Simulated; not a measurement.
# BNH (quartet): correlated methods under varied settings at scale of all distances = 1.000

What do other methods and options give for BNH (quartet) at this geometry, and how long do they take?

Computed with an electronic-structure code, Gaussian basis. Level: the settings change from run to run.

16 further runs of the same task are left out: 8 that didn't finish, 8 set aside as unsound or not needed. Runs told in other sessions of the task aren't counted.

## Step 1: The geometry

The geometry derives from a PBE0/def2-TZVP stationary point (not a proven minimum). All distances are scaled together.

3 atoms, charge 0, spin multiplicity 4.

Atoms are counted from 1 here; the program's logs count them from 0.

Bond lengths: B1–N2 1.503 Å, B1–H3 1.206 Å. Angles: N2–B1–H3 117.0°.

## Step 2: CCSDT on UHF/6-31G

in.yaml

```yaml
crystal:
  periodic: [false, false, false]
  atoms:
    - {symbol: B, position_ang: [0.000000, -0.185227, 0.772970]}
    - {symbol: N, position_ang: [0.000000, 0.087426, -0.705019]}
    - {symbol: H, position_ang: [0.000000, 0.771807, 1.506451]}
basis:
  gaussian: {orbitals: 6-31G}
magnetization: {spin_polarized: true, initial_magnetization: 3}
correlation: {method: ccsdt, electrons: valence, diis_vectors: 1}
accuracy: high
```

Launch:

```bash
dft run in.yaml --threads 1 --pin off --events-out ev --progress --plain --max-ram 2393MiB
```

Standard output (excerpt; [...] marks lines left out):

```text
Functional definition: HF
  name "HF"
  cite "Fock, Z. Phys. 61, 126 (1930) doi:10.1007/BF01340294"
  parent pbe
[...]
479 factors; integrals over basis functions are off by at most 3.8e-9 eV
[...]
mean field -2164.47183417 eV, -79.5428727741 hartree, gradient 1.6e-8 eV, S^2 3.757186; 5 other end points of the search recorded, 0 dependent functions left out
determinant -2164.47183417 eV, -79.5428727741 hartree, with singles and doubles -2167.37794841 eV, -79.6496705025 hartree
determinant -2162.85958862 eV, -79.4836238430 hartree, with singles and doubles -2166.14723124 eV, -79.6044424806 hartree
determinant -2162.23438684 eV, -79.4606481013 hartree, with singles and doubles -2165.39329202 eV, -79.5767357254 hartree
determinant -2162.14490515 eV, -79.4573597100 hartree, with singles and doubles -2165.22628726 eV, -79.5705984138 hartree
2 core orbitals not correlated: weight in the atoms' cores, before any rotation towards them, 1.000 or more for the frozen orbitals, at most 0.000 for the correlated occupied ones
reference -2164.47183417 eV, -79.5428727741 hartree; 6, 3 occupied and 12, 15 virtual orbitals, 479 factors
second order -2.31049676 eV of doubles, -0.00000000 eV of singles
cycle   1  -2.68379661 eV  change   -3.7e-1 eV  update   5.9e-2
[...]
cycle  87  -2.97894134 eV  change   1.7e-10 eV  update  6.9e-10
Total energy: -2167.45077551 eV, -79.6523468491 hartree
```

It took 2.6 s on 1 thread of INTEL XEON PLATINUM 8581C at 2.10GHz, shared host.

From the report: ⟨S²⟩ of the determinant 3.757 (pure quartet: 3.75); correlation -2.9789 eV; T1 0.022; largest double amplitude 0.03.

## Step 3: CCSDT(Q) on ROHF/6-31G

in.yaml

```yaml
crystal:
  periodic: [false, false, false]
  atoms:
    - {symbol: B, position_ang: [0.000000, -0.185227, 0.772970]}
    - {symbol: N, position_ang: [0.000000, 0.087426, -0.705019]}
    - {symbol: H, position_ang: [0.000000, 0.771807, 1.506451]}
basis:
  gaussian: {orbitals: 6-31G}
magnetization: {spin_polarized: false, initial_magnetization: 3}
correlation: {method: ccsdt_q, electrons: outside_noble_gas}
scf: {lower_state_search: light}
```

Launched as before.

Standard output (excerpt; [...] marks lines left out):

```text
Functional definition: HF
  name "HF"
  cite "Fock, Z. Phys. 61, 126 (1930) doi:10.1007/BF01340294"
  parent pbe
[...]
464 factors; integrals over basis functions are off by at most 6.4e-8 eV
[...]
mean field -2164.38378845 eV, -79.5396371534 hartree, gradient 2.5e-6 eV, S^2 3.750000; 5 other end points of the search recorded, 0 dependent functions left out
[...]
determinant -2164.38378845 eV, -79.5396371534 hartree, with singles and doubles -2167.37641271 eV, -79.6496140667 hartree
determinant -2162.75946683 eV, -79.4799444349 hartree, with singles and doubles -2166.13943253 eV, -79.6041558836 hartree
determinant -2162.03893697 eV, -79.4534654511 hartree, with singles and doubles -2165.21821250 eV, -79.5703016717 hartree
determinant -2162.00189812 eV, -79.4521042984 hartree, with singles and doubles -2165.39576634 eV, -79.5768266552 hartree
2 core orbitals not correlated: weight in the atoms' cores, before any rotation towards them, 1.000 or more for the frozen orbitals, at most 0.000 for the correlated occupied ones
reference -2164.38378845 eV, -79.5396371534 hartree; 6, 3 occupied and 12, 15 virtual orbitals, 464 factors
second order -2.33107004 eV of doubles, -0.05188077 eV of singles
cycle   1  -2.77262566 eV  change   -3.9e-1 eV  update   5.9e-2
[...]
cycle  20  -3.06611517 eV  change    2.3e-9 eV  update   7.3e-7
perturbative correction -0.00306047 eV, -0.0001124703 hartree
Total energy: -2167.45296409 eV, -79.6524272779 hartree
```

Run time: 1.7 s. Hardware: 1 thread of INTEL XEON PLATINUM 8581C at 2.10GHz, shared host.

From the report: correlation -3.0692 eV; T1 0.024; largest double amplitude 0.03.

## Step 4: MRCISD+Q(relaxed)(3,9)/6-31G

in.yaml: that of step 3 with these lines changed.

```diff
@@ -9,3 +9,2 @@
 magnetization: {spin_polarized: false, initial_magnetization: 3}
-correlation: {method: ccsdt_q, electrons: outside_noble_gas}
-scf: {lower_state_search: light}
+correlation: {method: fic_mrcisd_q_relaxed, electrons: all, active_space: {window: {electrons: 3, orbitals: 9}}}
```

Launched as before.

Standard output (excerpt; [...] marks lines left out):

```text
Functional definition: HF
  name "HF"
  cite "Fock, Z. Phys. 61, 126 (1930) doi:10.1007/BF01340294"
  parent pbe
[...]
290 factors; integrals over basis functions are off by at most 2.7e-4 eV
[...]
mean field -2164.38373346 eV, -79.5396351327 hartree, gradient 2.5e-6 eV, S^2 3.750000; 2 other end points of the search recorded, 0 dependent functions left out
reference -2164.38373346 eV, -79.5396351327 hartree; 8, 5 occupied and 12, 15 virtual orbitals, 290 factors
state -2164.56601719 eV, -79.5463339361 hartree
contracted CI cycle   1: correlation 0.00000000 eV, 0.0000000000 hartree, residual 1.39e1 eV
contracted CI cycle   2: correlation -2.55386840 eV, -0.0938529328 hartree, residual 3.20e0 eV
contracted CI cycle   3: correlation -2.74430999 eV, -0.1008515321 hartree, residual 1.28e0 eV
contracted CI cycle   4: correlation -2.77520913 eV, -0.1019870545 hartree, residual 4.51e-1 eV
contracted CI cycle   5: correlation -2.77931720 eV, -0.1021380231 hartree, residual 1.82e-1 eV
contracted CI cycle   6: correlation -2.78010930 eV, -0.1021671323 hartree, residual 9.16e-2 eV
contracted CI cycle   7: correlation -2.78032414 eV, -0.1021750275 hartree, residual 4.62e-2 eV
contracted CI cycle   8: correlation -2.78037869 eV, -0.1021770322 hartree, residual 2.49e-2 eV
contracted CI cycle   9: correlation -2.78039504 eV, -0.1021776333 hartree, residual 1.54e-2 eV
contracted CI cycle  10: correlation -2.78040082 eV, -0.1021778457 hartree, residual 8.34e-3 eV
contracted CI cycle  11: correlation -2.78040223 eV, -0.1021778974 hartree, residual 3.86e-3 eV
contracted CI cycle  12: correlation -2.78040255 eV, -0.1021779091 hartree, residual 1.87e-3 eV
contracted CI cycle  13: correlation -2.78040262 eV, -0.1021779117 hartree, residual 8.76e-4 eV
state -2164.56601719 eV, -79.5463339361 hartree; corrected -2167.50246638 eV, -79.6542464536 hartree
WARN: 1 active orbitals are nearly empty or full. The corrections depend on them more than the energy does, and are more stable in an active space without them
Total energy: -2167.50246638 eV, -79.6542464536 hartree
```

Wall time 3 s (1 thread of INTEL XEON PLATINUM 8581C at 2.10GHz, shared host); peak memory 0.33 GiB.

From the report: 46 determinants; active occupations 1.00, 1.00, 1.00, 0.00, 0.00, 0.00, 0.00, 0.00, 0.00. The report marks this result as in doubt.

## Step 5: NEVPT2(3,8)/cc-pVDZ

in.yaml

```yaml
crystal:
  periodic: [false, false, false]
  atoms:
    - {symbol: B, position_ang: [0.000000, -0.185227, 0.772970]}
    - {symbol: N, position_ang: [0.000000, 0.087426, -0.705019]}
    - {symbol: H, position_ang: [0.000000, 0.771807, 1.506451]}
basis:
  gaussian: {orbitals: cc-pVDZ, fitting: {mean_field: def2-universal-jkfit}}
magnetization: {spin_polarized: false, initial_magnetization: 3}
correlation: {method: sc_nevpt2, electrons: outside_noble_gas, active_space: {window: {electrons: 3, orbitals: 8}, states: [{multiplicity: 4, weights: [0.5, 1, 1, 1]}], root: 0}}
output: {forces: true}
```

Same command.

Standard output (excerpt; [...] marks lines left out):

```text
Functional definition: HF
  name "HF"
  cite "Fock, Z. Phys. 61, 126 (1930) doi:10.1007/BF01340294"
  parent pbe
[...]
170 factors; integrals over basis functions are off by at most 2.8e-1 eV
[...]
mean field -2165.29701772 eV, -79.5731977103 hartree, gradient 5.5e-6 eV, S^2 3.750000; 2 other end points of the search recorded, 0 dependent functions left out
reference -2165.29701772 eV, -79.5731977103 hartree; 8, 5 occupied and 25, 28 virtual orbitals, 170 factors
state -2165.20167466 eV, -79.5696939174 hartree
state -2162.49793083 eV, -79.4703331643 hartree
state -2157.93413655 eV, -79.3026168178 hartree
state -2157.63080208 eV, -79.2914694818 hartree
state -2165.20167466 eV, -79.5696939174 hartree; corrected -2169.57638441 eV, -79.7304615353 hartree
state -2162.49793083 eV, -79.4703331643 hartree; corrected -2167.24107718 eV, -79.6446405778 hartree
state -2157.93413655 eV, -79.3026168178 hartree; corrected -2162.28671997 eV, -79.4625713082 hartree
state -2157.63080208 eV, -79.2914694818 hartree; corrected -2161.91438039 eV, -79.4488880810 hartree
[...]
Total energy: -2169.57638441 eV, -79.7304615353 hartree
Atom 0 at     0.000000    -0.185227     0.772970 Å, force    -0.000000    -0.002101    -0.058986 eV/Å
Atom 1 at     0.000000     0.087426    -0.705019 Å, force    -0.000000    -0.046683    -0.070612 eV/Å
Atom 2 at     0.000000     0.771807     1.506451 Å, force     0.000000     0.048784     0.129599 eV/Å
Dipole moment:    -0.000000    -0.005272     0.170333 e Å
```

Wall time 0.99 s (1 thread of INTEL XEON PLATINUM 8581C at 2.10GHz, shared host).

From the report: 28 determinants; active occupations (of the averaged states) 0.84, 0.73, 0.71, 0.69, 0.02, 0.01, 0.00, 0.00.

## Step 6: MRCISD+Q(7,6)/6-31G*

in.yaml

```yaml
crystal:
  periodic: [false, false, false]
  atoms:
    - {symbol: B, position_ang: [0.000000, -0.185227, 0.772970]}
    - {symbol: N, position_ang: [0.000000, 0.087426, -0.705019]}
    - {symbol: H, position_ang: [0.000000, 0.771807, 1.506451]}
basis:
  gaussian: {orbitals: "6-31G*"}
magnetization: {spin_polarized: false, initial_magnetization: 3}
correlation: {method: fic_mrcisd_q, electrons: outside_noble_gas, active_space: {window: {electrons: 7, orbitals: 6}}}
scf: {lower_state_search: full}
```

Same command.

Standard output (excerpt; [...] marks lines left out):

```text
Functional definition: HF
  name "HF"
  cite "Fock, Z. Phys. 61, 126 (1930) doi:10.1007/BF01340294"
  parent pbe
[...]
310 factors; integrals over basis functions are off by at most 6.4e-4 eV
[...]
mean field -2165.12498630 eV, -79.5668756722 hartree, gradient 2.1e-6 eV, S^2 3.750000; 8 other end points of the search recorded, 0 dependent functions left out
reference -2165.12498630 eV, -79.5668756722 hartree; 8, 5 occupied and 24, 27 virtual orbitals, 310 factors
state -2165.66358571 eV, -79.5866688354 hartree
contracted CI cycle   1: correlation 0.00000000 eV, 0.0000000000 hartree, residual 1.87e1 eV
contracted CI cycle   2: correlation -4.03586467 eV, -0.1483152910 hartree, residual 3.31e0 eV
contracted CI cycle   3: correlation -4.18241807 eV, -0.1537010291 hartree, residual 8.31e-1 eV
contracted CI cycle   4: correlation -4.19361683 eV, -0.1541125758 hartree, residual 3.07e-1 eV
contracted CI cycle   5: correlation -4.19523712 eV, -0.1541721207 hartree, residual 1.20e-1 eV
contracted CI cycle   6: correlation -4.19548895 eV, -0.1541813753 hartree, residual 4.00e-2 eV
contracted CI cycle   7: correlation -4.19551639 eV, -0.1541823834 hartree, residual 1.26e-2 eV
contracted CI cycle   8: correlation -4.19551899 eV, -0.1541824790 hartree, residual 4.56e-3 eV
contracted CI cycle   9: correlation -4.19551937 eV, -0.1541824930 hartree, residual 2.00e-3 eV
contracted CI cycle  10: correlation -4.19551945 eV, -0.1541824960 hartree, residual 8.69e-4 eV
state -2165.66358571 eV, -79.5866688354 hartree; corrected -2170.13054158 eV, -79.7508264358 hartree
Total energy: -2170.13054158 eV, -79.7508264358 hartree
```

Run time: 0.87 s. Hardware: 1 thread of INTEL XEON PLATINUM 8581C at 2.10GHz, shared host.

From the report: 55 determinants; active occupations 2.00, 1.98, 1.00, 1.00, 1.00, 0.02.

## Step 7: CCSDT(Q)/B on ROHF/6-31G

in.yaml

```yaml
crystal:
  periodic: [false, false, false]
  atoms:
    - {symbol: B, position_ang: [0.000000, -0.185227, 0.772970]}
    - {symbol: N, position_ang: [0.000000, 0.087426, -0.705019]}
    - {symbol: H, position_ang: [0.000000, 0.771807, 1.506451]}
basis:
  gaussian: {orbitals: 6-31G}
magnetization: {spin_polarized: false, initial_magnetization: 3}
correlation: {method: ccsdt_q_b, electrons: all, diis_vectors: 12}
```

Launched as before.

Standard output (excerpt; [...] marks lines left out):

```text
Functional definition: HF
  name "HF"
  cite "Fock, Z. Phys. 61, 126 (1930) doi:10.1007/BF01340294"
  parent pbe
[...]
464 factors; integrals over basis functions are off by at most 6.4e-8 eV
[...]
mean field -2164.38378845 eV, -79.5396371534 hartree, gradient 2.5e-6 eV, S^2 3.750000; 5 other end points of the search recorded, 0 dependent functions left out
[...]
determinant -2164.38378845 eV, -79.5396371534 hartree, with singles and doubles -2167.43257423 eV, -79.6516779644 hartree
determinant -2162.75946683 eV, -79.4799444349 hartree, with singles and doubles -2166.19532181 eV, -79.6062097765 hartree
determinant -2162.03893697 eV, -79.4534654511 hartree, with singles and doubles -2165.27428970 eV, -79.5723624709 hartree
determinant -2162.00189812 eV, -79.4521042984 hartree, with singles and doubles -2165.45251906 eV, -79.5789122790 hartree
reference -2164.38378845 eV, -79.5396371534 hartree; 8, 5 occupied and 12, 15 virtual orbitals, 464 factors
second order -2.38942311 eV of doubles, -0.05281750 eV of singles
cycle   1  -2.83001282 eV  change   -3.9e-1 eV  update   5.9e-2
[...]
cycle  19  -3.12318327 eV  change    1.2e-6 eV  update   8.5e-7
perturbative correction -0.00310485 eV, -0.0001141012 hartree
Total energy: -2167.51007657 eV, -79.6545261228 hartree
```

It took 3.9 s on 1 thread of INTEL XEON PLATINUM 8581C at 2.10GHz, shared host.

From the report: correlation -3.1263 eV; T1 0.020; largest double amplitude 0.03.

## Step 8: BCCD(T) on ROHF/6-31G

in.yaml: that of step 7 with these lines changed.

```diff
@@ -9,2 +9,3 @@
 magnetization: {spin_polarized: false, initial_magnetization: 3}
-correlation: {method: ccsdt_q_b, electrons: all, diis_vectors: 12}
+correlation: {method: bccd_t, electrons: valence}
+scf: {lower_state_search: off}
```

The command is unchanged.

Standard output (excerpt; [...] marks lines left out):

```text
Functional definition: HF
  name "HF"
  cite "Fock, Z. Phys. 61, 126 (1930) doi:10.1007/BF01340294"
  parent pbe
[...]
290 factors; integrals over basis functions are off by at most 2.7e-4 eV
[...]
mean field -2164.38373346 eV, -79.5396351327 hartree, gradient 2.5e-6 eV, S^2 3.750000; 0 other end points of the search recorded, 0 dependent functions left out
2 core orbitals not correlated: weight in the atoms' cores, before any rotation towards them, 1.000 or more for the frozen orbitals, at most 0.000 for the correlated occupied ones
reference -2164.38373346 eV, -79.5396351327 hartree; 6, 3 occupied and 12, 15 virtual orbitals, 290 factors
second order -2.33104867 eV of doubles, -0.05188107 eV of singles
cycle   1  -2.78790356 eV  change   -4.0e-1 eV  update   5.6e-2
[...]
cycle  14  -2.98401732 eV  change    4.9e-6 eV  update   5.1e-6
perturbative correction -0.06344654 eV, -0.0023316175 hartree
Total energy: -2167.43119733 eV, -79.6516273641 hartree
Checks for a lower state left out: stability, starts, cluster_reference, orbital_swaps, neighbouring_geometries, increment
```

It took 0.39 s on 1 thread of INTEL XEON PLATINUM 8581C at 2.10GHz, shared host.

From the report: correlation -3.0475 eV; largest double amplitude 0.03.

## Step 9: CCSDT(Q) on UHF/6-31G

in.yaml: that of step 8 with these lines changed.

```diff
@@ -8,4 +8,3 @@
   gaussian: {orbitals: 6-31G}
-magnetization: {spin_polarized: false, initial_magnetization: 3}
-correlation: {method: bccd_t, electrons: valence}
-scf: {lower_state_search: off}
+magnetization: {spin_polarized: true, initial_magnetization: 3}
+correlation: {method: ccsdt_q, electrons: valence}
```

The command is unchanged.

Standard output (excerpt; [...] marks lines left out):

```text
Functional definition: HF
  name "HF"
  cite "Fock, Z. Phys. 61, 126 (1930) doi:10.1007/BF01340294"
  parent pbe
[...]
464 factors; integrals over basis functions are off by at most 6.4e-8 eV
[...]
mean field -2164.47183415 eV, -79.5428727733 hartree, gradient 1.2e-6 eV, S^2 3.757186; 5 other end points of the search recorded, 0 dependent functions left out
determinant -2164.47183415 eV, -79.5428727733 hartree, with singles and doubles -2167.37794837 eV, -79.6496705011 hartree
determinant -2162.85958860 eV, -79.4836238423 hartree, with singles and doubles -2166.14723116 eV, -79.6044424778 hartree
determinant -2162.23438682 eV, -79.4606481006 hartree, with singles and doubles -2165.39329207 eV, -79.5767357273 hartree
determinant -2162.14490513 eV, -79.4573597092 hartree, with singles and doubles -2165.22628762 eV, -79.5705984270 hartree
2 core orbitals not correlated: weight in the atoms' cores, before any rotation towards them, 1.000 or more for the frozen orbitals, at most 0.000 for the correlated occupied ones
reference -2164.47183415 eV, -79.5428727733 hartree; 6, 3 occupied and 12, 15 virtual orbitals, 464 factors
second order -2.31049678 eV of doubles, -0.00000000 eV of singles
cycle   1  -2.68379668 eV  change   -3.7e-1 eV  update   5.9e-2
[...]
cycle  20  -2.97894204 eV  change   -3.4e-8 eV  update   7.3e-7
perturbative correction -0.00346688 eV, -0.0001274057 hartree
Total energy: -2167.45424308 eV, -79.6524742799 hartree
```

Run time: 2 s. Hardware: 1 thread of INTEL XEON PLATINUM 8581C at 2.10GHz, shared host.

From the report: ⟨S²⟩ of the determinant 3.757 (pure quartet: 3.75); correlation -2.9824 eV; T1 0.022; largest double amplitude 0.03.

## Step 10: MP2 on ROHF/aug-cc-pVDZ

in.yaml

```yaml
crystal:
  periodic: [false, false, false]
  atoms:
    - {symbol: B, position_ang: [0.000000, -0.185227, 0.772970]}
    - {symbol: N, position_ang: [0.000000, 0.087426, -0.705019]}
    - {symbol: H, position_ang: [0.000000, 0.771807, 1.506451]}
basis:
  gaussian: {orbitals: aug-cc-pVDZ, point_charges: [{charge: 0.50, position_ang: [3.052, -0.579, -0.735]}]}
magnetization: {spin_polarized: false, initial_magnetization: 3}
correlation: {method: mp2, electrons: outside_noble_gas}
scf: {lower_state_search: full}
output: {forces: true}
```

Launched as before.

Standard output (excerpt; [...] marks lines left out):

```text
Functional definition: HF
  name "HF"
  cite "Fock, Z. Phys. 61, 126 (1930) doi:10.1007/BF01340294"
  parent pbe
[...]
543 factors; integrals over basis functions are off by at most 5.9e-4 eV
[...]
mean field -2165.40855608 eV, -79.5772966693 hartree, gradient 1.1e-6 eV, S^2 3.750000; 8 other end points of the search recorded, 0 dependent functions left out
[...]
2 core orbitals not correlated: weight in the atoms' cores, before any rotation towards them, 1.000 or more for the frozen orbitals, at most 0.000 for the correlated occupied ones
reference -2165.40855608 eV, -79.5772966693 hartree; 6, 3 occupied and 47, 50 virtual orbitals, 543 factors
second order -4.32514498 eV of doubles, -0.10777311 eV of singles
[...]
Total energy: -2169.84147417 eV, -79.7402034044 hartree
Atom 0 at     0.000000    -0.185227     0.772970 Å, force    -0.074259    -0.060440     0.633282 eV/Å
Atom 1 at     0.000000     0.087426    -0.705019 Å, force     0.124601     0.057897    -0.635532 eV/Å
Atom 2 at     0.000000     0.771807     1.506451 Å, force    -0.048324     0.006304     0.073207 eV/Å
Dipole moment:    -0.132313     0.030482     0.228430 e Å
```

It took 1.1 s on 1 thread of INTEL XEON PLATINUM 8581C at 2.10GHz, shared host.

## Step 11: All runs side by side

Where basis and cores are those of an earlier FCI/6-31G run (-2167.4535 eV), and the records show the same count of frozen orbitals and kind of state, the miss against it is given; a blank cell means that this couldn't be shown. † marks a result that the program doubts.

| level | correlated | functions | energy (eV) | from FCI (meV) | time |
| --- | --- | --- | --- | --- | --- |
| CCSDT on UHF/6-31G | valence | 20 | -2167.4508 | 2.7 | 2.6 s |
| CCSDT(Q) on ROHF/6-31G | outside noble gas | 20 | -2167.4530 | 0.5 | 1.7 s |
| MRCISD+Q(relaxed)(3,9)/6-31G † | all | 20 | -2167.5025 |  | 3 s |
| NEVPT2(3,8)/cc-pVDZ (lowest root of an average) | outside noble gas | 33 | -2169.5764 |  | 0.99 s |
| MRCISD+Q(7,6)/6-31G* | outside noble gas | 32 | -2170.1305 |  | 0.87 s |
| CCSDT(Q)/B on ROHF/6-31G | all | 20 | -2167.5101 |  | 3.9 s |
| BCCD(T) on ROHF/6-31G | valence | 20 | -2167.4312 | 22.3 | 0.39 s |
| CCSDT(Q) on UHF/6-31G | valence | 20 | -2167.4542 | -0.8 | 2 s |
| MP2 on ROHF/aug-cc-pVDZ (beside a point charge) | outside noble gas | 55 | -2169.8415 |  | 1.1 s |

## Step 12: What came out

| quantity | value |
| --- | --- |
| runs | 9 |
| quickest | BCCD(T) on ROHF/6-31G, 0.39 s |
| slowest | CCSDT(Q)/B on ROHF/6-31G, 3.9 s |

In words: Total energies in different bases, with other cores or another treatment of relativity can't be set against each other. CCSDT(Q)/B on ROHF/6-31G took 10 times as long as BCCD(T) on ROHF/6-31G; the jobs differ in more than the method. Among the correlated runs with a miss given, it spans -1 to +22 meV.

Hardware for the timed runs behind this: one thread of Intel Xeon Platinum 8581C. The machines were shared, and the program was a development build.
